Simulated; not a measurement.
# SiH (quartet): from Hartree-Fock to the top rungs at distance Si1–H2 = 2.410 Å, cc-pVQZ, part 2 of 2

Gaussian basis; cc-pVQZ, core rule «outside noble gas», up to 5 orbitals frozen. The steps go on from the part before.

## Step 7: CCSDT(Q) on UHF

File in.yaml:

```yaml
crystal:
  periodic: [false, false, false]
  atoms:
    - {symbol: Si, position_ang: [0.000000, 0.000000, 0.000000]}
    - {symbol: H, position_ang: [0.000000, 0.000000, 2.410000]}
basis:
  gaussian: {orbitals: cc-pVQZ}
magnetization: {spin_polarized: true, initial_magnetization: 3}
correlation: {method: ccsdt_q, electrons: outside_noble_gas}
```

Run with:

```sh
dft run in.yaml --threads 2 --pin off --events-out ev --progress --plain --max-ram 24576MiB --backend cuda --devices 0, --max-vram 18GiB
```

The program printed:

```text
Functional definition: HF
  name "HF"
  cite "Fock, Z. Phys. 61, 126 (1930) doi:10.1007/BF01340294"
  parent pbe
  exchange = exact_x
  correlation = 0
972 factors; integrals over basis functions are off by at most 2.2e-7 eV
mean field evaluation 1: about -7873.0704 eV, gradient 5.9e0 eV
mean field evaluation 2: about -7873.0720 eV, gradient 5.9e0 eV
mean field evaluation 4: about -7873.9047 eV, gradient 9.8e-1 eV
mean field evaluation 8: about -7873.9274 eV, gradient 3.6e-3 eV
mean field evaluation 16: about -7873.9223 eV, gradient 2.6e-1 eV
mean field evaluation 32: about -7873.9232 eV, gradient 3.2e-1 eV
mean field evaluation 64: about -7873.0907 eV, gradient 3.6e-1 eV
mean field evaluation 96: about -7873.0924 eV, gradient 3.9e-3 eV
mean field -7873.92743832 eV, -289.3614962186 hartree, gradient 1.7e-6 eV, S^2 3.777486; 7 other end points of the search recorded, 0 dependent functions left out
determinant -7873.92743832 eV, -289.3614962186 hartree, with singles and doubles -7876.20746300 eV, -289.4452855802 hartree
determinant -7873.09235073 eV, -289.3308073156 hartree, with singles and doubles -7875.35295384 eV, -289.4138829475 hartree
5 core orbitals not correlated: weight in the atoms' cores, before any rotation towards them, 1.000 or more for the frozen orbitals, at most 0.000 for the correlated occupied ones
reference -7873.92743832 eV, -289.3614962186 hartree; 4, 1 occupied and 80, 83 virtual orbitals, 972 factors
second order -1.71921999 eV of doubles, -0.00000000 eV of singles
cycle   1  -2.02996591 eV  change   -3.1e-1 eV  update   6.2e-2
cycle   2  -2.30958204 eV  change   -2.8e-1 eV  update   3.2e-2
cycle   3  -2.30700756 eV  change    2.6e-3 eV  update   1.1e-2
cycle   4  -2.31883421 eV  change   -1.2e-2 eV  update   7.1e-3
cycle   5  -2.32406566 eV  change   -5.2e-3 eV  update   4.0e-3
cycle   6  -2.32263501 eV  change    1.4e-3 eV  update   2.8e-3
cycle   7  -2.32511440 eV  change   -2.5e-3 eV  update   1.6e-3
cycle   8  -2.32691499 eV  change   -1.8e-3 eV  update   5.8e-4
cycle   9  -2.32654661 eV  change    3.7e-4 eV  update   2.5e-4
cycle  10  -2.32642179 eV  change    1.2e-4 eV  update   8.4e-5
cycle  11  -2.32640962 eV  change    1.2e-5 eV  update   3.9e-5
cycle  12  -2.32642596 eV  change   -1.6e-5 eV  update   2.1e-5
cycle  13  -2.32642582 eV  change    1.4e-7 eV  update   1.3e-5
cycle  14  -2.32641731 eV  change    8.5e-6 eV  update   6.9e-6
cycle  15  -2.32641684 eV  change    4.7e-7 eV  update   2.4e-6
cycle  16  -2.32641818 eV  change   -1.3e-6 eV  update   1.1e-6
cycle  17  -2.32641867 eV  change   -5.0e-7 eV  update   6.2e-7
cycle  18  -2.32641844 eV  change    2.4e-7 eV  update   4.5e-7
cycle  19  -2.32641752 eV  change    9.2e-7 eV  update   3.0e-7
cycle  20  -2.32641744 eV  change    8.0e-8 eV  update   1.7e-7
perturbative correction -0.00306870 eV, -0.0001127727 hartree
Total energy: -7876.25692446 eV, -289.4471032553 hartree
```

Run time: 8.5 s. Hardware: 1 × H100 (card shared with other runs) with 2 threads of AMD EPYC 7R13, shared host; peak host memory 0.88 GiB.

From the report: ⟨S²⟩ of the determinant 3.777 (pure quartet: 3.75); correlation -2.3295 eV; T1 0.023; largest double amplitude 0.09.

## Step 8: CASSCF and MRCISD+Q, 5 electrons in 5 orbitals

File in.yaml:

```yaml
crystal:
  periodic: [false, false, false]
  atoms:
    - {symbol: Si, position_ang: [0.000000, 0.000000, 0.000000]}
    - {symbol: H, position_ang: [0.000000, 0.000000, 2.410000]}
basis:
  gaussian: {orbitals: cc-pVQZ}
magnetization: {spin_polarized: false, initial_magnetization: 3}
correlation: {method: fic_mrcisd_q, electrons: outside_noble_gas, active_space: {window: {electrons: 5, orbitals: 5}, shells: [{species: H, l: s, shell: 1}, {species: Si, l: s, shell: 3}, {species: Si, l: p, shell: 3}]}}
```

Launched as before.

The program printed:

```text
Functional definition: HF
  name "HF"
  cite "Fock, Z. Phys. 61, 126 (1930) doi:10.1007/BF01340294"
  parent pbe
  exchange = exact_x
  correlation = 0
972 factors; integrals over basis functions are off by at most 2.2e-7 eV
mean field evaluation 1: about -7872.7304 eV, gradient 6.2e0 eV
mean field evaluation 2: about -7872.7310 eV, gradient 6.2e0 eV
mean field evaluation 4: about -7873.7755 eV, gradient 1.2e0 eV
mean field evaluation 8: about -7873.7965 eV, gradient 5.0e-4 eV
mean field evaluation 16: about -7872.9750 eV, gradient 6.1e-1 eV
mean field evaluation 32: about -7873.7260 eV, gradient 9.3e-1 eV
mean field -7873.79648103 eV, -289.3566836270 hartree, gradient 2.4e-6 eV, S^2 3.750000; 7 other end points of the search recorded, 0 dependent functions left out
reference -7873.79648103 eV, -289.3566836270 hartree; 9, 6 occupied and 80, 83 virtual orbitals, 972 factors
state -7874.21324569 eV, -289.3719994458 hartree
contracted CI cycle   1: correlation 0.00000000 eV, 0.0000000000 hartree, residual 9.26e0 eV
contracted CI cycle   2: correlation -1.82350191 eV, -0.0670124591 hartree, residual 2.06e0 eV
contracted CI cycle   3: correlation -1.90325383 eV, -0.0699432883 hartree, residual 5.21e-1 eV
contracted CI cycle   4: correlation -1.90765199 eV, -0.0701049174 hartree, residual 1.43e-1 eV
contracted CI cycle   5: correlation -1.90795455 eV, -0.0701160365 hartree, residual 3.98e-2 eV
contracted CI cycle   6: correlation -1.90797755 eV, -0.0701168817 hartree, residual 1.15e-2 eV
contracted CI cycle   7: correlation -1.90797944 eV, -0.0701169511 hartree, residual 3.07e-3 eV
contracted CI cycle   8: correlation -1.90797958 eV, -0.0701169561 hartree, residual 8.25e-4 eV
state -7874.21324569 eV, -289.3719994458 hartree; corrected -7876.23700947 eV, -289.4463713928 hartree
Total energy: -7876.23700947 eV, -289.4463713928 hartree
Checks for a lower state left out: starts, orbital_swaps
```

It took 3.1 s on 1 × H100 (card shared with other runs) with 2 threads of AMD EPYC 7R13, shared host; peak host memory 0.79 GiB.

From the report: 11 determinants; active occupations 1.95, 1.00, 1.00, 1.00, 0.05.

## Step 9: CASSCF and NEVPT2, 5 electrons in 5 orbitals

File in.yaml:

```yaml
crystal:
  periodic: [false, false, false]
  atoms:
    - {symbol: Si, position_ang: [0.000000, 0.000000, 0.000000]}
    - {symbol: H, position_ang: [0.000000, 0.000000, 2.410000]}
basis:
  gaussian: {orbitals: cc-pVQZ}
magnetization: {spin_polarized: false, initial_magnetization: 3}
correlation: {method: sc_nevpt2, electrons: outside_noble_gas, active_space: {window: {electrons: 5, orbitals: 5}, shells: [{species: H, l: s, shell: 1}, {species: Si, l: s, shell: 3}, {species: Si, l: p, shell: 3}]}}
```

Run with:

```sh
dft run in.yaml --threads 1 --pin off --events-out ev --progress --plain --max-ram 4096MiB --backend cpu
```

The program printed:

```text
Functional definition: HF
  name "HF"
  cite "Fock, Z. Phys. 61, 126 (1930) doi:10.1007/BF01340294"
  parent pbe
  exchange = exact_x
  correlation = 0
972 factors; integrals over basis functions are off by at most 2.2e-7 eV
mean field evaluation 1: about -7872.7304 eV, gradient 6.2e0 eV
mean field evaluation 2: about -7872.7310 eV, gradient 6.2e0 eV
mean field evaluation 4: about -7873.7754 eV, gradient 1.2e0 eV
mean field evaluation 8: about -7873.7965 eV, gradient 5.0e-4 eV
mean field evaluation 16: about -7872.9750 eV, gradient 6.1e-1 eV
mean field evaluation 32: about -7873.7261 eV, gradient 9.3e-1 eV
mean field -7873.79648103 eV, -289.3566836270 hartree, gradient 2.4e-6 eV, S^2 3.750000; 7 other end points of the search recorded, 0 dependent functions left out
reference -7873.79648103 eV, -289.3566836270 hartree; 9, 6 occupied and 80, 83 virtual orbitals, 972 factors
state -7874.21324569 eV, -289.3719994458 hartree
state -7874.21324569 eV, -289.3719994458 hartree; corrected -7875.76663812 eV, -289.4290855644 hartree
Total energy: -7875.76663812 eV, -289.4290855644 hartree
Checks for a lower state left out: starts, orbital_swaps
```

Run time: 4 s. Hardware: 1 thread of AMD EPYC 7R13, shared host.

From the report: 11 determinants; active occupations 1.95, 1.00, 1.00, 1.00, 0.05.

## Step 10: Full CI

File in.yaml:

```yaml
crystal:
  periodic: [false, false, false]
  atoms:
    - {symbol: Si, position_ang: [0.000000, 0.000000, 0.000000]}
    - {symbol: H, position_ang: [0.000000, 0.000000, 2.410000]}
basis:
  gaussian: {orbitals: cc-pVQZ}
magnetization: {spin_polarized: false, initial_magnetization: 3}
correlation: {method: fci, electrons: outside_noble_gas}
```

Run with:

```sh
dft run in.yaml --threads 2 --pin off --events-out ev --progress --plain --max-ram 24576MiB --backend cuda --devices 0, --max-vram 18GiB
```

The program printed:

```text
Functional definition: HF
  name "HF"
  cite "Fock, Z. Phys. 61, 126 (1930) doi:10.1007/BF01340294"
  parent pbe
  exchange = exact_x
  correlation = 0
972 factors; integrals over basis functions are off by at most 2.2e-7 eV
mean field evaluation 1: about -7872.7304 eV, gradient 6.2e0 eV
mean field evaluation 2: about -7872.7310 eV, gradient 6.2e0 eV
mean field evaluation 4: about -7873.7755 eV, gradient 1.2e0 eV
mean field evaluation 8: about -7873.7965 eV, gradient 5.0e-4 eV
mean field evaluation 16: about -7872.9750 eV, gradient 6.1e-1 eV
mean field evaluation 32: about -7873.7260 eV, gradient 9.3e-1 eV
mean field -7873.79648103 eV, -289.3566836270 hartree, gradient 2.4e-6 eV, S^2 3.750000; 7 other end points of the search recorded, 0 dependent functions left out
mean field evaluation 64: about -7873.9258 eV, gradient 2.6e-1 eV
mean field evaluation 96: about -7873.0960 eV, gradient 3.7e-3 eV
determinant -7873.79648103 eV, -289.3566836270 hartree, with singles and doubles -7876.20260441 eV, -289.4451070303 hartree
determinant -7872.97846636 eV, -289.3266221423 hartree, with singles and doubles -7875.35324700 eV, -289.4138937210 hartree
5 core orbitals not correlated: weight in the atoms' cores, before any rotation towards them, 1.000 or more for the frozen orbitals, at most 0.000 for the correlated occupied ones
reference -7873.79648103 eV, -289.3566836270 hartree; 4, 1 occupied and 80, 83 virtual orbitals, 972 factors
```

Wall time 9.2 min (1 × H100 (card shared with other runs) with 2 threads of AMD EPYC 7R13, shared host).

The run was cut at its time limit; it gives no energy for the table.

## Step 11: How many determinants matter

Natural occupations of the CASSCF valence state about the gap (report; correlated orbitals 1 to 5): 1.947, 1.001, 1.000, 1.000, 0.053. The count of effectively unpaired electrons, Σ n²(2 − n)², is 3.02; a single determinant of this spin has 3.

## Step 12: The ladder

The yardstick is UCCSDT(Q), where the cluster series has nearly closed. Rows without a time are mean-field rows or come out of runs for another level: lower rungs of the coupled-cluster runs, CASSCF and MRCISD of the multireference runs, or the Hartree-Fock search. The times of RCCSD(T), UCCSD(T) include forces.

```tsv
method	energy from the lowest ROHF (kJ/mol)	from UCCSDT(Q) (kJ/mol)	time
ROHF	0.0	+237.4	
UHF	-12.6	+224.8	
RMP2	-179.6	+57.8	
UMP2	-178.5	+58.9	
RCCSD	-225.6	+11.8	
UCCSD	-226.0	+11.4	
RCCSD(T)	-234.8	+2.6	17 s
UCCSD(T)	-234.8	+2.6	15 s
BCCD(T)	-234.8	+2.6	6.5 s (GPU)
RCCSDT	-237.0	+0.4	
UCCSDT	-237.1	+0.3	
RCCSDT(Q)	-237.3	+0.1	8 s (GPU)
UCCSDT(Q)	-237.4	0	8.5 s (GPU)
CASSCF valence	-40.2	+197.2	
NEVPT2 valence	-190.1	+47.3	4 s
MRCISD valence	-224.3	+13.1	
MRCISD+Q valence	-235.5	+1.9	3.1 s (GPU)
```

Some runs used a GPU and others CPU threads alone; cost is compared among the CPU runs only.

## Step 13: Results

This closing draws on all 2 parts.

| quantity | value |
| --- | --- |
| UCCSDT(Q) from the ROHF energy | -2.4604 eV |
| RMP2 from UCCSDT(Q) | +57.8 kJ/mol |
| UMP2 from UCCSDT(Q) | +58.9 kJ/mol |
| RCCSD from UCCSDT(Q) | +11.8 kJ/mol |
| RCCSD(T) from UCCSDT(Q) | +2.6 kJ/mol |
| UCCSD(T) from UCCSDT(Q) | +2.6 kJ/mol |
| RCCSDT(Q) from UCCSDT(Q) | +0.1 kJ/mol |
| NEVPT2 valence from UCCSDT(Q) | +47.3 kJ/mol |
| MRCISD+Q valence from UCCSDT(Q) | +1.9 kJ/mol |
| levels within 1 kcal/mol (43 meV) | RCCSD(T), UCCSD(T), BCCD(T), RCCSDT, UCCSDT, RCCSDT(Q), MRCISD+Q valence |
| T1 diagnostic | 0.033 |
| effectively unpaired electrons | 3.02 |

**Reading.** RCCSD(T) lands +2.6 kJ/mol from the yardstick (1.1 % of the correlation energy). One determinant dominates. Of the multireference levels listed MRCISD+Q valence comes nearest in total energy (+1.9 kJ/mol), which doesn't show that its space is the better one. These misses are within one basis, not against nature; the frozen cores of restricted and unrestricted runs differ, which can shift their rows.
